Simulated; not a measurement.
# BH4+ (singlet): the correlation ladder at distance B1–H3 = 1.091 Å, aug-cc-pVDZ

Aim: climb from Hartree-Fock through coupled cluster and multireference methods for BH4+ (singlet) at one geometry and basis, and see what each rung misses.

Program: an electronic-structure code, Gaussian basis. Level of theory: aug-cc-pVDZ, core rule «outside noble gas», up to 1 orbitals frozen. These are calculated values, not measurements.

Plan: UHF; CCSD(T) on RHF; BCCD(T) on RHF; CISD; CCSDT(Q) on RHF; CCSDTQ on RHF; CASSCF and MRCISD+Q, 2 electrons in 2 orbitals; CASSCF and NEVPT2, 2 electrons in 2 orbitals; CASSCF and MRCISD+Q, 6 electrons in 8 orbitals; CASSCF and MRCISD+Q(relaxed), 6 electrons in 8 orbitals; CASSCF and NEVPT2, 6 electrons in 8 orbitals; Full CI.

## Step 1: What is computed

The geometry derives from a PBE0/def2-TZVP stationary point (not a proven minimum). One bond is set to the value named and the two fragments are kept rigid.

5 atoms, charge 1, spin multiplicity 1.

Atoms are counted from 1 here; the program's logs count them from 0.

Bond lengths: B1–H2 1.210 Å, B1–H3 1.091 Å, B1–H4 1.210 Å, B1–H5 1.210 Å. Angles: H2–B1–H3 90.0°, H2–B1–H4 90.0°, H2–B1–H5 180.0°, H3–B1–H4 180.0°, H3–B1–H5 90.0°, H4–B1–H5 90.0°.

In the tables R marks a restricted determinant and U an unrestricted one; 'pair' is the active space of 2 electrons in 2 orbitals; 'valence' is the active space of 6 electrons in 8 orbitals; energies count from the table's Hartree-Fock row.

## Step 2: UHF

Input file in.yaml:

```yaml
crystal:
  periodic: [false, false, false]
  atoms:
    - {symbol: B, position_ang: [-0.000143, -0.005684, 0.005759]}
    - {symbol: H, position_ang: [-0.015726, 0.855741, 0.855593]}
    - {symbol: H, position_ang: [-0.019366, -0.771952, 0.782126]}
    - {symbol: H, position_ang: [0.021180, 0.844284, -0.855411]}
    - {symbol: H, position_ang: [0.015440, -0.867109, -0.844075]}
basis:
  gaussian: {orbitals: aug-cc-pVDZ}
total_charge: 1
magnetization: {spin_polarized: true, initial_magnetization: 0}
hamiltonian: {xc: hf}
output: {orbitals: {seedname: orbitals}}
```

Launch:

```sh
> dft run in.yaml --threads 1 --pin off --events-out ev --progress --plain --max-ram 2624MiB --backend cpu
```

Output:

```text
Functional definition: HF
  name "HF"
  cite "Fock, Z. Phys. 61, 126 (1930) doi:10.1007/BF01340294"
  parent pbe
  exchange = exact_x
  correlation = 0
562 factors; their error is unknown
mean field evaluation 1: about -721.8526 eV, gradient 9.2e0 eV
mean field evaluation 2: about -722.3683 eV, gradient 1.5e0 eV
mean field evaluation 4: about -722.3878 eV, gradient 2.1e-2 eV
mean field evaluation 8: about -722.3909 eV, gradient 7.1e-6 eV
mean field -722.39089533 eV, -26.5473757491 hartree, gradient 7.1e-6 eV, S^2 0.000000; 0 other end points of the search recorded, 0 dependent functions left out
reference -722.39089533 eV, -26.5473757491 hartree; 4, 4 occupied and 55, 55 virtual orbitals, 562 factors
Total energy: -722.39089533 eV, -26.5473757491 hartree
```

Wall time 0.19 s (1 thread of AMD EPYC 7R13, shared host).

From the report: ⟨S²⟩ of the determinant 0.000 (pure singlet: 0.00).

The unrestricted search falls back on the restricted solution.

## Step 3: CCSD(T) on RHF

in.yaml: that of step 2 with these lines changed.

```diff
@@ -11,4 +11,3 @@
 total_charge: 1
-magnetization: {spin_polarized: true, initial_magnetization: 0}
-hamiltonian: {xc: hf}
-output: {orbitals: {seedname: orbitals}}
+magnetization: {spin_polarized: false}
+correlation: {method: ccsd_t, electrons: outside_noble_gas}
```

The command is unchanged.

Output, cut to the lines that bear on the results:

```text
Functional definition: HF
  name "HF"
  cite "Fock, Z. Phys. 61, 126 (1930) doi:10.1007/BF01340294"
  parent pbe
[...]
562 factors; integrals over basis functions are off by at most 1.2e-3 eV
[...]
mean field -722.39089616 eV, -26.5473757798 hartree, gradient 1.5e-6 eV, S^2 0.000000; 0 other end points of the search recorded, 0 dependent functions left out
1 core orbitals not correlated: weight in the atoms' cores, before any rotation towards them, 1.000 or more for the frozen orbitals, at most 0.000 for the correlated occupied ones
reference -722.39089616 eV, -26.5473757798 hartree; 3, 3 occupied and 55, 55 virtual orbitals, 562 factors
second order -2.97901538 eV of doubles, -0.00000000 eV of singles
cycle   1  -3.48452420 eV  change   -5.1e-1 eV  update   4.9e-2
[...]
cycle   8  -3.67303082 eV  change    3.8e-6 eV  update   6.0e-6
perturbative correction -0.07826882 eV, -0.0028763261 hartree
Total energy: -726.14219580 eV, -26.6852334988 hartree
```

Run time: 0.52 s. Hardware: 1 thread of AMD EPYC 7R13, shared host.

From the report: correlation -3.7513 eV; T1 0.007; largest double amplitude 0.10.

## Step 4: BCCD(T) on RHF

in.yaml: that of step 3 with these lines changed.

```diff
@@ -12,2 +12,2 @@
 magnetization: {spin_polarized: false}
-correlation: {method: ccsd_t, electrons: outside_noble_gas}
+correlation: {method: bccd_t, electrons: outside_noble_gas}
```

Launched as before.

Output, cut to the lines that bear on the results:

```text
Functional definition: HF
  name "HF"
  cite "Fock, Z. Phys. 61, 126 (1930) doi:10.1007/BF01340294"
  parent pbe
[...]
562 factors; integrals over basis functions are off by at most 1.2e-3 eV
[...]
mean field -722.39089616 eV, -26.5473757798 hartree, gradient 1.5e-6 eV, S^2 0.000000; 0 other end points of the search recorded, 0 dependent functions left out
1 core orbitals not correlated: weight in the atoms' cores, before any rotation towards them, 1.000 or more for the frozen orbitals, at most 0.000 for the correlated occupied ones
reference -722.39089616 eV, -26.5473757798 hartree; 3, 3 occupied and 55, 55 virtual orbitals, 562 factors
second order -2.97901538 eV of doubles, -0.00000000 eV of singles
cycle   1  -3.48744779 eV  change   -5.1e-1 eV  update   4.9e-2
[...]
cycle   8  -3.67297559 eV  change    2.9e-6 eV  update   6.8e-6
perturbative correction -0.07834759 eV, -0.0028792209 hartree
Total energy: -726.14221935 eV, -26.6852343641 hartree
```

Run time: 0.7 s. Hardware: 1 thread of AMD EPYC 7R13, shared host.

From the report: correlation -3.7513 eV; largest double amplitude 0.10.

## Step 5: CISD

in.yaml: that of step 4 with these lines changed.

```diff
@@ -11,3 +11,2 @@
 total_charge: 1
-magnetization: {spin_polarized: false}
-correlation: {method: bccd_t, electrons: outside_noble_gas}
+correlation: {active_space: {ras: {orbitals: [3, 0, 55], electrons: 6, max_holes: 2, max_particles: 2}, fixed_orbitals: true}}
```

Same command.

Output:

```text
Functional definition: HF
  name "HF"
  cite "Fock, Z. Phys. 61, 126 (1930) doi:10.1007/BF01340294"
  parent pbe
  exchange = exact_x
  correlation = 0
562 factors; integrals over basis functions are off by at most 1.2e-3 eV
mean field evaluation 1: about -721.8573 eV, gradient 1.3e1 eV
mean field evaluation 2: about -721.8564 eV, gradient 1.3e1 eV
mean field evaluation 4: about -722.3901 eV, gradient 4.3e-1 eV
mean field evaluation 8: about -722.3909 eV, gradient 1.3e-5 eV
mean field -722.39089616 eV, -26.5473757798 hartree, gradient 1.5e-6 eV, S^2 0.000000; 0 other end points of the search recorded, 0 dependent functions left out
reference -722.39089616 eV, -26.5473757798 hartree; 4, 4 occupied and 55, 55 virtual orbitals, 562 factors
state -725.94318802 eV, -26.6779200979 hartree
Total energy: -725.94318802 eV, -26.6779200979 hartree
```

Run time: 1.4 s. Hardware: 1 thread of AMD EPYC 7R13, shared host.

From the report: 11,026 determinants.

## Step 6: CCSDT(Q) on RHF

in.yaml: that of step 5 with these lines changed.

```diff
@@ -11,2 +11,3 @@
 total_charge: 1
-correlation: {active_space: {ras: {orbitals: [3, 0, 55], electrons: 6, max_holes: 2, max_particles: 2}, fixed_orbitals: true}}
+magnetization: {spin_polarized: false}
+correlation: {method: ccsdt_q, electrons: outside_noble_gas}
```

The command is unchanged.

Output, cut to the lines that bear on the results:

```text
Functional definition: HF
  name "HF"
  cite "Fock, Z. Phys. 61, 126 (1930) doi:10.1007/BF01340294"
  parent pbe
[...]
972 factors; integrals over basis functions are off by at most 2.3e-7 eV
[...]
mean field -722.39089655 eV, -26.5473757939 hartree, gradient 1.6e-6 eV, S^2 0.000000; 0 other end points of the search recorded, 0 dependent functions left out
1 core orbitals not correlated: weight in the atoms' cores, before any rotation towards them, 1.000 or more for the frozen orbitals, at most 0.000 for the correlated occupied ones
reference -722.39089655 eV, -26.5473757939 hartree; 3, 3 occupied and 55, 55 virtual orbitals, 972 factors
second order -2.97902412 eV of doubles, -0.00000000 eV of singles
cycle   1  -3.48451618 eV  change   -5.1e-1 eV  update   5.4e-2
[...]
cycle  12  -3.76660311 eV  change   -4.8e-7 eV  update   1.2e-7
perturbative correction -0.00409378 eV, -0.0001504435 hartree
Total energy: -726.16159343 eV, -26.6859463486 hartree
```

Run time: 8.5 s. Hardware: 1 thread of AMD EPYC 7R13, shared host; peak memory 0.29 GiB.

From the report: correlation -3.7707 eV; T1 0.007; largest double amplitude 0.11.

## Step 7: CCSDTQ on RHF

in.yaml: that of step 6 with these lines changed.

```diff
@@ -12,2 +12,2 @@
 magnetization: {spin_polarized: false}
-correlation: {method: ccsdt_q, electrons: outside_noble_gas}
+correlation: {method: ccsdtq, electrons: outside_noble_gas}
```

Launch:

```sh
> dft run in.yaml --threads 2 --pin off --events-out ev --progress --plain --max-ram 31488MiB --backend cuda --devices 0, --max-vram 37GiB
```

Output, cut to the lines that bear on the results:

```text
Functional definition: HF
  name "HF"
  cite "Fock, Z. Phys. 61, 126 (1930) doi:10.1007/BF01340294"
  parent pbe
[...]
972 factors; integrals over basis functions are off by at most 2.3e-7 eV
[...]
mean field -722.39089654 eV, -26.5473757939 hartree, gradient 1.6e-6 eV, S^2 0.000000; 0 other end points of the search recorded, 0 dependent functions left out
1 core orbitals not correlated: weight in the atoms' cores, before any rotation towards them, 1.000 or more for the frozen orbitals, at most 0.000 for the correlated occupied ones
reference -722.39089654 eV, -26.5473757939 hartree; 3, 3 occupied and 55, 55 virtual orbitals, 972 factors
second order -2.97902412 eV of doubles, -0.00000000 eV of singles
cycle   1  -3.48451821 eV  change   -5.1e-1 eV  update   5.4e-2
[...]
cycle  13  -3.77153231 eV  change   -2.4e-7 eV  update   1.0e-7
Total energy: -726.16242885 eV, -26.6859770498 hartree
```

It took 4.9 s on 1 × H100 (card shared with other runs) with 2 threads of AMD EPYC 7R13, shared host; peak host memory 0.8 GiB.

From the report: correlation -3.7715 eV; T1 0.007; largest double amplitude 0.11.

## Step 8: CASSCF and MRCISD+Q, 2 electrons in 2 orbitals

in.yaml: that of step 7 with these lines changed.

```diff
@@ -11,3 +11,2 @@
 total_charge: 1
-magnetization: {spin_polarized: false}
-correlation: {method: ccsdtq, electrons: outside_noble_gas}
+correlation: {method: fic_mrcisd_q, electrons: outside_noble_gas, active_space: {window: {electrons: 2, orbitals: 2}}}
```

The command is unchanged.

Output, cut to the lines that bear on the results:

```text
Functional definition: HF
  name "HF"
  cite "Fock, Z. Phys. 61, 126 (1930) doi:10.1007/BF01340294"
  parent pbe
[...]
562 factors; integrals over basis functions are off by at most 1.2e-3 eV
[...]
mean field -722.39089616 eV, -26.5473757798 hartree, gradient 1.6e-6 eV, S^2 0.000000; 0 other end points of the search recorded, 0 dependent functions left out
reference -722.39089616 eV, -26.5473757798 hartree; 4, 4 occupied and 55, 55 virtual orbitals, 562 factors
state -722.95069311 eV, -26.5679479381 hartree
contracted CI cycle   1: correlation 0.00000000 eV, 0.0000000000 hartree, residual 1.43e1 eV
contracted CI cycle   2: correlation -2.91460435 eV, -0.1071097342 hartree, residual 2.74e0 eV
contracted CI cycle   3: correlation -3.03207160 eV, -0.1114265762 hartree, residual 9.94e-1 eV
contracted CI cycle   4: correlation -3.05017701 eV, -0.1120919377 hartree, residual 3.85e-1 eV
contracted CI cycle   5: correlation -3.05294776 eV, -0.1121937609 hartree, residual 1.39e-1 eV
contracted CI cycle   6: correlation -3.05327888 eV, -0.1122059294 hartree, residual 4.79e-2 eV
contracted CI cycle   7: correlation -3.05331308 eV, -0.1122071859 hartree, residual 1.41e-2 eV
contracted CI cycle   8: correlation -3.05331607 eV, -0.1122072959 hartree, residual 3.79e-3 eV
contracted CI cycle   9: correlation -3.05331627 eV, -0.1122073035 hartree, residual 9.43e-4 eV
state -722.95069311 eV, -26.5679479381 hartree; corrected -726.18083839 eV, -26.6866535879 hartree
Total energy: -726.18083839 eV, -26.6866535879 hartree
```

It took 2.1 s on 1 × H100 (card shared with other runs) with 2 threads of AMD EPYC 7R13, shared host; peak host memory 0.8 GiB.

From the report: 2 determinants; active occupations 1.95, 0.05.

## Step 9: CASSCF and NEVPT2, 2 electrons in 2 orbitals

in.yaml: that of step 8 with these lines changed.

```diff
@@ -11,2 +11,2 @@
 total_charge: 1
-correlation: {method: fic_mrcisd_q, electrons: outside_noble_gas, active_space: {window: {electrons: 2, orbitals: 2}}}
+correlation: {method: sc_nevpt2, electrons: outside_noble_gas, active_space: {window: {electrons: 2, orbitals: 2}}}
```

Launch:

```sh
> dft run in.yaml --threads 1 --pin off --events-out ev --progress --plain --max-ram 2624MiB --backend cpu
```

Output:

```text
Functional definition: HF
  name "HF"
  cite "Fock, Z. Phys. 61, 126 (1930) doi:10.1007/BF01340294"
  parent pbe
  exchange = exact_x
  correlation = 0
562 factors; integrals over basis functions are off by at most 1.2e-3 eV
mean field evaluation 1: about -721.8573 eV, gradient 1.3e1 eV
mean field evaluation 2: about -721.8564 eV, gradient 1.3e1 eV
mean field evaluation 4: about -722.3901 eV, gradient 4.3e-1 eV
mean field evaluation 8: about -722.3909 eV, gradient 1.3e-5 eV
mean field -722.39089616 eV, -26.5473757798 hartree, gradient 1.5e-6 eV, S^2 0.000000; 0 other end points of the search recorded, 0 dependent functions left out
reference -722.39089616 eV, -26.5473757798 hartree; 4, 4 occupied and 55, 55 virtual orbitals, 562 factors
state -722.95069311 eV, -26.5679479381 hartree
state -722.95069311 eV, -26.5679479381 hartree; corrected -725.44480950 eV, -26.6596050250 hartree
Total energy: -725.44480950 eV, -26.6596050250 hartree
```

Run time: 0.65 s. Hardware: 1 thread of AMD EPYC 7R13, shared host.

From the report: 2 determinants; active occupations 1.95, 0.05.

(Part 1 of 2 ends here.)
